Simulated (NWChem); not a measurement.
# CS2 (carbon disulfide): levels of theory compared

Aim: a comparison of 6 runs (BLYP/cc-pVTZ, M06-L/cc-pVTZ, PBE/cc-pVTZ, PBE0/cc-pVTZ, TPSS/cc-pVTZ, revPBE/cc-pVTZ) of CS2 (carbon disulfide). 

Program for the calculation: NWChem 7.3.0.

1 further run of the same task is left out (set aside as unsound or not needed).

**What is known from experiment.**

Electron diffraction from laser-aligned molecules in a helium-seeded jet, at a rotational temperature near 30 K, gives a C–S distance of $1.53 \pm 0.03$ Å and an S–S distance of $3.11 \pm 0.03$ Å, consistent with the electronic ground state [1]. Twice the first equals the second within the errors, as a linear molecule requires.

Infrared spectroscopy places the antisymmetric stretch of $^{13}\mathrm{CS_2}$, formed in an irradiated ice of $^{13}\mathrm{C}^{18}\mathrm{O}$ and $\mathrm{CS_2}$ at 7 K, at $1468\ \mathrm{cm^{-1}}$ [2]. The heavier carbon alone lowers this mode by roughly $50\ \mathrm{cm^{-1}}$.

Ultraviolet absorption of jet-cooled vapour, quoted from earlier work, gives $392\ \mathrm{cm^{-1}}$ for the symmetric stretch and $426\ \mathrm{cm^{-1}}$ for the bend of the bent excited state $^1B_2(^1\Sigma_u^+)$ [3]. Quantum beats in time-resolved photoelectron imaging give level spacings of $386 \pm 17$ and $424 \pm 17\ \mathrm{cm^{-1}}$ for the same modes [3], in agreement with absorption. An earlier two-photon study put the antisymmetric stretch of this state at $1567\ \mathrm{cm^{-1}}$ [3]. This value needs caution: the same band was not observed in one-photon absorption, and it exceeds the ground-state value although excitation weakens the bonds.

Hard X-ray photoelectron spectroscopy of the gas reaches states with two 1s holes on one atom and an electron promoted to an empty orbital. Relative to the neutral ground state, a peak at about $639.0 \pm 0.7$ eV is essentially C $1s^{-2}(7\sigma_g^*)$, and one at about $5148.0 \pm 0.7$ eV is assigned to S $1s^{-2}(5\pi^*)$, though it may comprise two states [4]. For the sulphur state, relativity raises the energy by far more than the quoted uncertainty.

Sources

[1] "Imaging of Alignment, Deformation and Dissociation of CS2 Molecules using Ultrafast Electron Diffraction" (2014, arXiv:1410.6429)
[2] "Ice origins of OCS and chemistry of CS2-bearing ice mantles" (2024, arXiv:2410.07736)
[3] "Excited-State Dynamics of CS2 Studied by Photoelectron Imaging with a Time Resolution of 22 fs" (2011, doi:10.1002/asia.201100458)
[4] "Cationic double K-hole pre-edge states of CS2 and SF6" (2017, doi:10.1038/s41598-017-13607-6)

The runs below aren't set against these values.

## Step 1: Starting point

CS2: 3 atoms, total charge 0, spin state singlet. SMILES: `S=C=S`. Geometry: relaxed at PBE0-D4/def2-TZVP.

Bond lengths: S1–C2 1.548 Å, C2–S3 1.548 Å. Angles: S1–C2–S3 180.0°.

## Step 2: Energy and forces at BLYP/cc-pVTZ (run 1)

run.py reads:

```python
from ase import Atoms
from ase.calculators.nwchem import NWChem

molecule = Atoms(['S', 'C', 'S'], positions=[
    [1.357000, -0.156000, 0.729100],
    [-0.000000, -0.000000, -0.000000],
    [-1.357000, 0.156000, -0.729100],
])

calc = NWChem(
    label='sp',
    theory='dft',
    memory='2200 mb',
    basis='cc-pVTZ',
    basispar='spherical bse',
    dft={'xc': 'becke88 lyp', 'mult': '1', 'grid': 'fine', 'convergence': 'energy 1e-08', 'iterations': '100', 'mulliken': None, 'print': 'low'},
)
molecule.calc = calc

forces = molecule.get_forces()
print(f"energy = {molecule.get_potential_energy():.6f} eV")
print("forces (eV/A):")
for s, f in zip(molecule.symbols, forces):
    print(f"{s:2s} {f[0]:10.5f} {f[1]:10.5f} {f[2]:10.5f}")
```

Run with:

```
$ export ASE_NWCHEM_COMMAND="nwchem PREFIX.nwi > PREFIX.nwo"
$ python run.py
```

Output:

```text
energy = -22708.930433 eV
forces (eV/A):
S     1.04299   -0.11992    0.56040
C    -0.00036    0.00005   -0.00021
S    -1.04263    0.11986   -0.56019
```

The calculator wrote sp.nwi:

```
title "sp"

permanent_dir sp

scratch_dir sp

start sp

geometry units angstrom nocenter noautosym noautoz
  S  1.3570000000000000e+00 -1.5600000000000000e-01 7.2909999999999997e-01
  C  -0.0000000000000000e+00 -0.0000000000000000e+00 -0.0000000000000000e+00
  S  -1.3570000000000000e+00 1.5600000000000000e-01 -7.2909999999999997e-01
end

memory 2200 mb

basis spherical bse noprint
   * library cc-pVTZ
end

dft
  xc becke88 lyp
  mult 1
  grid fine
  convergence energy 1e-08
  iterations 100
  mulliken
  print low
end

task dft gradient
```

sp.nwo:

```text
Northwest Computational Chemistry Package (NWChem) 7.3.0
             --------------------------------------------------------

           Job information
           ---------------

    nwchem branch   = 7.3.0
    use scalapack   = T
    input           = sp.nwi
    prefix          = sp.
    data base       = sp/sp.db
    status          = startup
    nproc           =        1

           Memory information
           ------------------

[... 5 lines left out ...]
    hardfail = no
[... 35 lines left out ...]
            Nuclear Dipole moment (a.u.)
[... 71 lines left out ...]
         Total DFT energy =     -834.537807536923
[... 1 line left out ...]
           Coulomb energy =      480.848954943235
[... 1 line left out ...]
 Nuclear repulsion energy =      109.366281308007
[... 25 lines left out ...]
                         DFT ENERGY GRADIENTS

    atom               coordinates                        gradient
                 x          y          z           x          y          z
   1 S       2.564358  -0.294797   1.377799   -0.020283   0.002332  -0.010898
   2 C       0.000000   0.000000   0.000000    0.000007  -0.000001   0.000004
   3 S      -2.564358   0.294797  -1.377799    0.020276  -0.002331   0.010894

 Task  times  cpu:       40.1s     wall:       40.1s
 Total times  cpu:       40.1s     wall:       40.1s
```

It took 41 s on 1 thread of Intel Xeon 6975P-C (Granite Rapids), shared host; peak memory 0.12 GiB.

## Step 3: Energy and gradient at M06-L/cc-pVTZ (run 2)

struct.xyz reads:

```xyz
3
CS2
S      1.357000    -0.156000     0.729100
C      0.000000     0.000000     0.000000
S     -1.357000     0.156000    -0.729100
```

struct.nw reads:

```
start struct
title "CS2"
memory 2200 mb

geometry noautosym nocenter noautoz
  load format xyz struct.xyz
end

basis spherical bse
  * library cc-pVTZ
end

dft
  xc m06-l
  grid fine
  convergence energy 1e-08
  iterations 100
  mulliken
  print low
end

task dft gradient
```

Run with:

```
$ nwchem struct.nw > struct.out
```

Output:

```text
[...]
 d= 0,ls=0.0,diis     1   -834.4758559298 -9.44D+02  9.14D-03  5.40D-01     4.4
[...]
 d= 0,ls=0.0,diis    12   -834.5319091334 -6.19D-09  4.53D-07  3.32D-09    37.0
         Total DFT energy =     -834.531909133355
      One electron energy =    -1368.382041194438
           Coulomb energy =      481.273973933729
    Exchange-Corr. energy =      -56.790123180653
 Nuclear repulsion energy =      109.366281308007
[...]
      Total Density - Mulliken Population Analysis
     ---------------------------------------------
    Atom       Charge   Shell Charges
 -----------   ------   -------------------------------------------------------
    1 S   16    16.06   2.00  1.89  0.17  1.15  0.80  5.82  0.84  2.38  0.90  0.04  0.05  0.01
    2 C    6     5.88   1.96  0.19  0.86  0.23  0.77  1.45  0.27  0.02  0.11  0.02
    3 S   16    16.06   2.00  1.89  0.17  1.15  0.80  5.82  0.84  2.38  0.90  0.04  0.05  0.01
[...]
                         DFT ENERGY GRADIENTS
    atom               coordinates                        gradient
                 x          y          z           x          y          z
   1 S       2.564358  -0.294797   1.377799   -0.005534   0.000636  -0.002973
   2 C       0.000000   0.000000   0.000000   -0.000004   0.000000  -0.000002
   3 S      -2.564358   0.294797  -1.377799    0.005538  -0.000637   0.002975
 Task  times  cpu:       48.3s     wall:       48.3s
 Total times  cpu:       48.3s     wall:       48.3s
```

Run time: 49 s. Hardware: 1 thread of Intel Xeon 6975P-C (Granite Rapids), shared host; peak memory 0.12 GiB.

Runs 3 to 5 aren't shown in full; the table further down has their settings and results.

## Step 4: Energy and gradient at revPBE/cc-pVTZ (run 6)

run.py reads:

```python
from ase import Atoms
from ase.calculators.nwchem import NWChem

atoms = Atoms(['S', 'C', 'S'], positions=[
    [1.357000, -0.156000, 0.729100],
    [-0.000000, -0.000000, -0.000000],
    [-1.357000, 0.156000, -0.729100],
])

calc = NWChem(
    label='cs2',
    theory='dft',
    memory='2200 mb',
    basis='cc-pVTZ',
    basispar='spherical bse',
    dft={'xc': 'revpbe cpbe96', 'mult': '1', 'grid': 'fine', 'convergence': 'energy 1e-08', 'iterations': '100', 'mulliken': None},
)
atoms.calc = calc

forces = atoms.get_forces()
print("Total energy (eV):", round(atoms.get_potential_energy(), 6))
print("forces (eV/A):")
for s, f in zip(atoms.symbols, forces):
    print(f"{s:2s} {f[0]:10.5f} {f[1]:10.5f} {f[2]:10.5f}")
print("dipole (e A):", atoms.get_dipole_moment().round(4))
```

Run with:

```
$ export ASE_NWCHEM_COMMAND="nwchem PREFIX.nwi > PREFIX.nwo"
$ python run.py
```

Output:

```text
Total energy (eV): -22704.98128
forces (eV/A):
S     1.02587   -0.11791    0.55119
C    -0.00036    0.00005   -0.00021
S    -1.02551    0.11791   -0.55099
dipole (e A): [-0.0001  0.     -0.    ]
```

The calculator wrote cs2.nwi:

```
title "cs2"

permanent_dir cs2

scratch_dir cs2

start cs2

geometry units angstrom nocenter noautosym noautoz
  S  1.3570000000000000e+00 -1.5600000000000000e-01 7.2909999999999997e-01
  C  -0.0000000000000000e+00 -0.0000000000000000e+00 -0.0000000000000000e+00
  S  -1.3570000000000000e+00 1.5600000000000000e-01 -7.2909999999999997e-01
end

memory 2200 mb

basis spherical bse noprint
   * library cc-pVTZ
end

dft
  xc revpbe cpbe96
  mult 1
  grid fine
  convergence energy 1e-08
  iterations 100
  mulliken
end

task dft gradient
```

cs2.nwo:

```text
Northwest Computational Chemistry Package (NWChem) 7.3.0
             --------------------------------------------------------

           Job information
           ---------------

    nwchem branch   = 7.3.0
    use scalapack   = T
    input           = cs2.nwi
    prefix          = cs2.
    data base       = cs2/cs2.db
    status          = startup
    nproc           =        1

           Memory information
           ------------------

[... 5 lines left out ...]
    hardfail = no
[... 86 lines left out ...]
  convergence criterion.
[... 38 lines left out ...]
          Spatial weights used:  Erf1
[... 32 lines left out ...]
 1-e energy   =   -1366.842111
[... 39 lines left out ...]
           Coulomb energy =      480.808871549421
[... 765 lines left out ...]
          Convergence on density requested:  1.00D-05
[... 24 lines left out ...]
          total energy or number of iterations.
[... 34 lines left out ...]
                 ----------------------------------------
                 |  Time  |  1-e(secs)   |  2-e(secs)   |
                 ----------------------------------------
                 |  CPU   |       0.01   |       9.85   |
                 ----------------------------------------
                 |  WALL  |       0.01   |       9.85   |
                 ----------------------------------------

 Task  times  cpu:       34.2s     wall:       34.2s
 Total times  cpu:       34.2s     wall:       34.2s
```

Run time: 35 s. Hardware: 1 thread of Intel Xeon 6975P-C (Granite Rapids), shared host; peak memory 0.13 GiB.

## Step 5: All runs side by side

```csv
run,level,energy (Eh),largest force (eV/Å),wall time
1,BLYP/cc-pVTZ,-834.537808,1.190,41 s
2,M06-L/cc-pVTZ,-834.531909,0.325,49 s
3,PBE/cc-pVTZ,-834.158383,0.961,35 s
4,PBE0/cc-pVTZ,-834.212320,0.237,37 s
5,TPSS/cc-pVTZ,-834.597465,0.834,38 s
6,revPBE/cc-pVTZ,-834.392679,1.171,35 s
```

## Step 6: Summary of results

| quantity | value |
| --- | --- |
| run 6: total energy | -834.39268 Eh |
| run 6: dipole moment | 0.00 D |
| run 6: HOMO energy | -6.73 eV |
| run 6: LUMO energy | -2.65 eV |
| run 6: HOMO–LUMO gap | 4.08 eV |
| run 6: largest force on an atom | 1.171 eV/Å |

What this shows: Over runs 3, 4, 5, 6 the HOMO–LUMO gap runs from 4.07 eV (PBE/cc-pVTZ) to 5.91 eV (PBE0/cc-pVTZ). Totals of different functionals can't be ranked against each other. All runs together took 3.9 min, the longest 49 s.
